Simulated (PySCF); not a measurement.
# C4H6N radical: a look at the electrons, part 2 of 3

Aim: take C4H6N radical and see where an electron leaves and enters, measure its response to a uniform field and analyse its density (charges, bond critical points, surface potential).

PySCF 2.14.0; Gaussian basis, gas phase. The steps go on from the part before.

**4. Response to an electric field (PBE0/6-311g**)**

input.py

```python
import numpy as np
from pyscf import gto, scf, dft
from pyscf.scf import atom_ks, atom_hf
from scipy.linalg import block_diag

def solve(mol, dm0=None, hcore=None):
    mf = (dft.UKS if mol.spin else dft.RKS)(mol, xc='pbe0')
    mf.grids.level = 3
    mf = mf.density_fit(auxbasis='def2-universal-jkfit')
    mf.conv_tol, mf.max_cycle = 1e-8, 80
    if hcore is not None:
        mf.get_hcore = lambda *args: hcore
    mf.kernel(dm0)
    if not mf.converged:
        mf = mf.newton().run(mf.mo_coeff, mf.mo_occ, max_cycle=30)
    assert mf.converged, 'SCF not converged'
    return mf

mol = gto.M(atom='''
C      0.51013    -1.07889    -0.00009
C     -0.95693    -0.75678     0.00037
C     -0.93943     0.77835    -0.00025
C      0.53459     1.06693     0.00004
N      1.28134    -0.01407    -0.00009
H      0.92250    -2.07008    -0.00051
H     -1.45150    -1.17556    -0.88008
H     -1.45024    -1.17716     0.88011
H     -1.42423     1.20829     0.88025
H     -1.42552     1.20694    -0.87994
H      0.96945     2.04846     0.00042
''', basis='6-311g**', charge=0, spin=1, verbose=4)
field = np.array([-0.01, -0.0, -0.0])  # atomic units
mol.set_common_orig(mol.atom_charges() @ mol.atom_coords() / mol.atom_charges().sum())
mf = solve(mol)
out = dict(dm0=mf.make_rdm1(), d0=mf.dip_moment(unit='AU'), e0=mf.e_tot)
for name, sign in (('p', 1), ('m', -1)):
    h = mf.get_hcore() + sign * np.einsum('x,xij->ij', field, mol.intor('int1e_r'))
    mi = solve(mol, mf.make_rdm1(), h)
    out.update({'dm' + name: mi.make_rdm1(), 'd' + name: mi.dip_moment(unit='AU'), 'e' + name: mi.e_tot})
# spherically averaged free atoms, for the promolecule
atm = atom_ks.get_atm_nrks(mol, xc='pbe0')
pro = block_diag(*[(atm[a[0]][2] * atm[a[0]][3]) @ atm[a[0]][2].T for a in mol._atom])
np.savez('result.npz', pro=pro, **out)
```

Launch:

```
$ OMP_NUM_THREADS=1 python input.py
```

The program printed:

```text
[ENV] PYSCF_TMPDIR <dir>
[ENV] PYSCF_MAX_MEMORY 1375
[INPUT] verbose = 4
[INPUT] num. atoms = 11
[INPUT] num. electrons = 37
[INPUT] charge = 0
[INPUT] spin (= nelec alpha-beta = 2S) = 1
[INPUT] symmetry False subgroup None
[INPUT] Mole.unit = angstrom
[INPUT] Symbol           X                Y                Z      unit          X                Y                Z       unit  Magmom
[INPUT]  1 C      0.510130000000  -1.078890000000  -0.000090000000 AA    0.964005987924  -2.038806618532  -0.000170075351 Bohr   0.0
[INPUT]  2 C     -0.956930000000  -0.756780000000   0.000370000000 AA   -1.808335620380  -1.430106936548   0.000699198666 Bohr   0.0
[INPUT]  3 C     -0.939430000000   0.778350000000  -0.000250000000 AA   -1.775265413200   1.470868329055  -0.000472431531 Bohr   0.0
[INPUT]  4 C      0.534590000000   1.066930000000   0.000040000000 AA    1.010228688931   2.016205494082   0.000075589045 Bohr   0.0
[INPUT]  5 N      1.281340000000  -0.014070000000  -0.000090000000 AA    2.421381672450  -0.026588446573  -0.000170075351 Bohr   0.0
[INPUT]  6 H      0.922500000000  -2.070080000000  -0.000510000000 AA    1.743272349911  -3.911884255940  -0.000963760324 Bohr   0.0
[INPUT]  7 H     -1.451500000000  -1.175560000000  -0.880080000000 AA   -2.742937469806  -2.221486442994  -1.663110167707 Bohr   0.0
[INPUT]  8 H     -1.450240000000  -1.177160000000   0.880110000000 AA   -2.740556414889  -2.224510004793   1.663166859491 Bohr   0.0
[INPUT]  9 H     -1.424230000000   1.208290000000   0.880250000000 AA   -2.691404638389   2.283337179051   1.663431421148 Bohr   0.0
[INPUT] 10 H     -1.425520000000   1.206940000000  -0.879940000000 AA   -2.693842385090   2.280786048783  -1.662845606050 Bohr   0.0
[INPUT] 11 H      0.969450000000   2.048460000000   0.000420000000 AA    1.831994991460   3.871028377127   0.000793684972 Bohr   0.0

nuclear repulsion = 166.575954168621
number of shells = 64
number of NR pGTOs = 203
number of NR cGTOs = 126
basis = 6-311g**
ecp = {}

******** <class 'pyscf.df.df_jk.DFUKS'> ********
method = DFUKS
initial guess = minao
damping factor = 0
level_shift factor = 0
DIIS = <class 'pyscf.scf.diis.CDIIS'>
diis_start_cycle = 1
diis_space = 8
diis_damp = 0
SCF conv_tol = 1e-08
SCF conv_tol_grad = None
SCF max_cycles = 80
direct_scf = False
number electrons alpha = 19  beta = 18
XC library pyscf.dft.libxc version 7.0.0
    S. Lehtola, C. Steigemann, M. J.T. Oliveira, and M. A.L. Marques.,  SoftwareX 7, 1–5 (2018)
XC functionals = pbe0
    C. Adamo and V. Barone.,  J. Chem. Phys. 110, 6158 (1999)
    M. Ernzerhof and G. E. Scuseria.,  J. Chem. Phys. 110, 5029 (1999)
radial grids:
    Treutler-Ahlrichs [JCP 102, 346 (1995); DOI:10.1063/1.469408] (M4) radial grids

becke partition: Becke, JCP 88, 2547 (1988); DOI:10.1063/1.454033
pruning grids: <function nwchem_prune at 0xf8c23aa87600>
grids dens level: 3
symmetrized grids: False
atomic radii adjust function: <function treutler_atomic_radii_adjust at 0xf8c23aabc540>
small_rho_cutoff = 0
Set gradient conv threshold to 0.0001
tot grids = 129224
******** <class 'pyscf.df.df.DF'> ********
auxbasis = def2-universal-jkfit
init E= -211.241792597097
[... the frontier-level lines of each cycle are left out ...]


cycle= 1 E= -210.495761004064  delta_E= 0.746  |g|= 0.223  |ddm|= 1.91
cycle= 2 E= -210.492296047274  delta_E= 0.00346  |g|= 0.268  |ddm|= 0.44
cycle= 3 E= -210.525368712096  delta_E= -0.0331  |g|= 0.0419  |ddm|= 0.225
cycle= 4 E= -210.526120337592  delta_E= -0.000752  |g|= 0.0259  |ddm|= 0.038
cycle= 5 E= -210.526525815075  delta_E= -0.000405  |g|= 0.00785  |ddm|= 0.0244
cycle= 6 E= -210.526616453569  delta_E= -9.06e-05  |g|= 0.00253  |ddm|= 0.012
cycle= 7 E= -210.526631284321  delta_E= -1.48e-05  |g|= 0.000925  |ddm|= 0.00658
cycle= 8 E= -210.526631769614  delta_E= -4.85e-07  |g|= 0.000276  |ddm|= 0.00102
cycle= 9 E= -210.526631816378  delta_E= -4.68e-08  |g|= 4.32e-05  |ddm|= 0.000287
cycle= 10 E= -210.526631817302  delta_E= -9.24e-10  |g|= 3e-05  |ddm|= 7.02e-05
Extra cycle  E= -210.526631816647  delta_E= 6.55e-10  |g|= 4.73e-05  |ddm|= 6.18e-05
converged SCF energy = -210.526631816647  <S^2> = 0.78057536  2S+1 = 2.0303452
Dipole moment(X, Y, Z, A.U.): -0.88274,  0.00986,  0.00000

******** <class 'pyscf.df.df_jk.DFUKS'> ********
method = DFUKS
initial guess = minao
damping factor = 0
level_shift factor = 0
DIIS = <class 'pyscf.scf.diis.CDIIS'>
diis_start_cycle = 1
diis_space = 8
diis_damp = 0
SCF conv_tol = 1e-08
SCF conv_tol_grad = None
SCF max_cycles = 80
direct_scf = False
number electrons alpha = 19  beta = 18
XC library pyscf.dft.libxc version 7.0.0
    S. Lehtola, C. Steigemann, M. J.T. Oliveira, and M. A.L. Marques.,  SoftwareX 7, 1–5 (2018)
XC functionals = pbe0
    C. Adamo and V. Barone.,  J. Chem. Phys. 110, 6158 (1999)
    M. Ernzerhof and G. E. Scuseria.,  J. Chem. Phys. 110, 5029 (1999)
radial grids:
    Treutler-Ahlrichs [JCP 102, 346 (1995); DOI:10.1063/1.469408] (M4) radial grids

becke partition: Becke, JCP 88, 2547 (1988); DOI:10.1063/1.454033
pruning grids: <function nwchem_prune at 0xf8c23aa87600>
grids dens level: 3
symmetrized grids: False
atomic radii adjust function: <function treutler_atomic_radii_adjust at 0xf8c23aabc540>
small_rho_cutoff = 0
Overwritten attributes  get_hcore  of <class 'pyscf.df.df_jk.DFUKS'>
Set gradient conv threshold to 0.0001
tot grids = 129224
******** <class 'pyscf.df.df.DF'> ********
auxbasis = def2-universal-jkfit
init E= -210.535459202708
cycle= 1 E= -210.536971771515  delta_E= -0.00151  |g|= 0.0391  |ddm|= 0.235
...
grids dens level: 3
symmetrized grids: False
atomic radii adjust function: <function treutler_atomic_radii_adjust at 0xf8c23aabc540>
small_rho_cutoff = 0
Set gradient conv threshold to 0.0001
tot grids = 129224
******** <class 'pyscf.df.df.DF'> ********
auxbasis = def2-universal-jkfit
init E= -210.517804430586
cycle= 1 E= -210.51928535594  delta_E= -0.00148  |g|= 0.0403  |ddm|= 0.251
cycle= 2 E= -210.518398566274  delta_E= 0.000887  |g|= 0.063  |ddm|= 0.112
cycle= 3 E= -210.5201879246  delta_E= -0.00179  |g|= 0.00526  |ddm|= 0.0527
cycle= 4 E= -210.520201302829  delta_E= -1.34e-05  |g|= 0.00172  |ddm|= 0.0066
cycle= 5 E= -210.520202626259  delta_E= -1.32e-06  |g|= 0.000163  |ddm|= 0.00125
cycle= 6 E= -210.520202657757  delta_E= -3.15e-08  |g|= 6.17e-05  |ddm|= 0.000232
cycle= 7 E= -210.520202664541  delta_E= -6.78e-09  |g|= 3.82e-05  |ddm|= 0.000115
Extra cycle  E= -210.520202665157  delta_E= -6.16e-10  |g|= 4.25e-05  |ddm|= 6.33e-05
converged SCF energy = -210.520202665157  <S^2> = 0.78164939  2S+1 = 2.0314029
Dipole moment(X, Y, Z, A.U.): -0.40192,  0.01099,  0.00004
Spherically averaged atomic KS for {'N', 'C', 'H'}

******** <class 'pyscf.scf.atom_ks.AtomSphAverageRKS'> ********
method = AtomSphAverageRKS
initial guess = vsap
damping factor = 0
level_shift factor = 0
diis_start_cycle = 1
diis_space = 12
SCF conv_tol = 1e-09
SCF conv_tol_grad = None
SCF max_cycles = 50
direct_scf = True
direct_scf_tol = 1e-13
XC library pyscf.dft.libxc version 7.0.0
    S. Lehtola, C. Steigemann, M. J.T. Oliveira, and M. A.L. Marques.,  SoftwareX 7, 1–5 (2018)
XC functionals = pbe0
    C. Adamo and V. Barone.,  J. Chem. Phys. 110, 6158 (1999)
    M. Ernzerhof and G. E. Scuseria.,  J. Chem. Phys. 110, 5029 (1999)
radial grids:
    Treutler-Ahlrichs [JCP 102, 346 (1995); DOI:10.1063/1.469408] (M4) radial grids

becke partition: Becke, JCP 88, 2547 (1988); DOI:10.1063/1.454033
pruning grids: <function nwchem_prune at 0xf8c23aa87600>
grids dens level: 3
symmetrized grids: False
atomic radii adjust function: <function treutler_atomic_radii_adjust at 0xf8c23aabc540>
User specified grid scheme (100, 434)
small_rho_cutoff = 0
Set gradient conv threshold to 3.16228e-05
tot grids = 24752
init E= 128.924936450581
cycle= 1 E= 128.906976011046  delta_E= -0.018  |g|=    0  |ddm|= 0.483
cycle= 2 E= 128.903283673305  delta_E= -0.00369  |g|=    0  |ddm|= 0.201
cycle= 3 E= 128.901753334167  delta_E= -0.00153  |g|=    0  |ddm|= 0.105
cycle= 4 E= 128.901579933282  delta_E= -0.000173  |g|=    0  |ddm|= 0.045
cycle= 5 E= 128.901508788512  delta_E= -7.11e-05  |g|=    0  |ddm|= 0.0226
cycle= 6 E= 128.901500712378  delta_E= -8.08e-06  |g|=    0  |ddm|= 0.00974
cycle= 7 E= 128.901497410501  delta_E= -3.3e-06  |g|=    0  |ddm|= 0.00487
cycle= 8 E= 128.901497034377  delta_E= -3.76e-07  |g|=    0  |ddm|= 0.0021
cycle= 9 E= 128.901496880721  delta_E= -1.54e-07  |g|=    0  |ddm|= 0.00105
cycle= 10 E= 128.901496863203  delta_E= -1.75e-08  |g|=    0  |ddm|= 0.000454
cycle= 11 E= 128.901496856048  delta_E= -7.15e-09  |g|=    0  |ddm|= 0.000227
cycle= 12 E= 128.901496855233  delta_E= -8.16e-10  |g|=    0  |ddm|= 9.79e-05
Extra cycle  E= 128.901496854969  delta_E= -2.64e-10  |g|=    0  |ddm|= 5.56e-05
Atomic HF for atom  C  converged. SCF energy = 128.901496854969

******** <class 'pyscf.scf.atom_ks.AtomSphAverageRKS'> ********
method = AtomSphAverageRKS
initial guess = vsap
damping factor = 0
level_shift factor = 0
diis_start_cycle = 1
diis_space = 12
SCF conv_tol = 1e-09
SCF conv_tol_grad = None
SCF max_cycles = 50
direct_scf = True
direct_scf_tol = 1e-13
XC library pyscf.dft.libxc version 7.0.0
    S. Lehtola, C. Steigemann, M. J.T. Oliveira, and M. A.L. Marques.,  SoftwareX 7, 1–5 (2018)
XC functionals = pbe0
    C. Adamo and V. Barone.,  J. Chem. Phys. 110, 6158 (1999)
    M. Ernzerhof and G. E. Scuseria.,  J. Chem. Phys. 110, 5029 (1999)
radial grids:
    Treutler-Ahlrichs [JCP 102, 346 (1995); DOI:10.1063/1.469408] (M4) radial grids

becke partition: Becke, JCP 88, 2547 (1988); DOI:10.1063/1.454033
pruning grids: <function nwchem_prune at 0xf8c23aa87600>
grids dens level: 3
symmetrized grids: False
atomic radii adjust function: <function treutler_atomic_radii_adjust at 0xf8c23aabc540>
User specified grid scheme (100, 434)
small_rho_cutoff = 0
Set gradient conv threshold to 3.16228e-05
tot grids = 24536
init E= 112.271961459899
cycle= 1 E= 112.265068012689  delta_E= -0.00689  |g|=    0  |ddm|= 0.274
cycle= 2 E= 112.263495561799  delta_E= -0.00157  |g|=    0  |ddm|= 0.134
cycle= 3 E= 112.262019230921  delta_E= -0.00148  |g|=    0  |ddm|= 0.0699
cycle= 4 E= 112.261983779267  delta_E= -3.55e-05  |g|=    0  |ddm|= 0.0207
cycle= 5 E= 112.261950886752  delta_E= -3.29e-05  |g|=    0  |ddm|= 0.0104
cycle= 6 E= 112.261950096791  delta_E= -7.9e-07  |g|=    0  |ddm|= 0.00309
cycle= 7 E= 112.261949365718  delta_E= -7.31e-07  |g|=    0  |ddm|= 0.00155
cycle= 8 E= 112.261949348121  delta_E= -1.76e-08  |g|=    0  |ddm|= 0.000462
cycle= 9 E= 112.261949331842  delta_E= -1.63e-08  |g|=    0  |ddm|= 0.000231
cycle= 10 E= 112.26194933145  delta_E= -3.92e-10  |g|=    0  |ddm|= 6.9e-05
Extra cycle  E= 112.261949331257  delta_E= -1.93e-10  |g|=    0  |ddm|= 4.84e-05
Atomic HF for atom  N  converged. SCF energy = 112.261949331257

******** <class 'pyscf.scf.atom_ks.AtomSphAverageRKS'> ********
method = AtomSphAverageRKS
initial guess = vsap
damping factor = 0
level_shift factor = 0
diis_start_cycle = 1
diis_space = 12
SCF conv_tol = 1e-09
SCF conv_tol_grad = None
SCF max_cycles = 50
direct_scf = True
direct_scf_tol = 1e-13
XC library pyscf.dft.libxc version 7.0.0
    S. Lehtola, C. Steigemann, M. J.T. Oliveira, and M. A.L. Marques.,  SoftwareX 7, 1–5 (2018)
XC functionals = pbe0
    C. Adamo and V. Barone.,  J. Chem. Phys. 110, 6158 (1999)
    M. Ernzerhof and G. E. Scuseria.,  J. Chem. Phys. 110, 5029 (1999)
radial grids:
    Treutler-Ahlrichs [JCP 102, 346 (1995); DOI:10.1063/1.469408] (M4) radial grids

becke partition: Becke, JCP 88, 2547 (1988); DOI:10.1063/1.454033
pruning grids: <function nwchem_prune at 0xf8c23aa87600>
grids dens level: 3
symmetrized grids: False
atomic radii adjust function: <function treutler_atomic_radii_adjust at 0xf8c23aabc540>
User specified grid scheme (100, 434)
small_rho_cutoff = 0
Set gradient conv threshold to 3.16228e-05
tot grids = 26240
init E= 166.151263371583
cycle= 1 E= 166.140548259787  delta_E= -0.0107  |g|=    0  |ddm|= 0.281
cycle= 2 E= 166.140489541567  delta_E= -5.87e-05  |g|=    0  |ddm|= 0.0158
cycle= 3 E= 166.140489091402  delta_E= -4.5e-07  |g|=    0  |ddm|= 0.00176
cycle= 4 E= 166.140489088046  delta_E= -3.36e-09  |g|=    0  |ddm|= 0.000126
cycle= 5 E= 166.140489088026  delta_E= -2e-11  |g|=    0  |ddm|= 6.42e-06
Extra cycle  E= 166.140489088021  delta_E= -5.23e-12  |g|=    0  |ddm|= 5.9e-06
Atomic HF for atom  H  converged. SCF energy = 166.140489088021
```

Wall time 56 s (1 thread of Arm Neoverse V2, shared host); peak memory 0.58 GiB.

**5. What the saved matrices give**

Change of the density in a field of 0.51 V/Å.

The induced dipole is 1.21 D (along the field); α along this axis, from the fields in both directions, is 48 bohr³ (7.1 Å³).

Electrons gather most on N5 (Hirshfeld charge changes by −0.032 e) and leave H7, H8, H9 and H10 alike most (+0.013 e); 0.112 electrons are displaced in all.

[end of part 2 of 3]
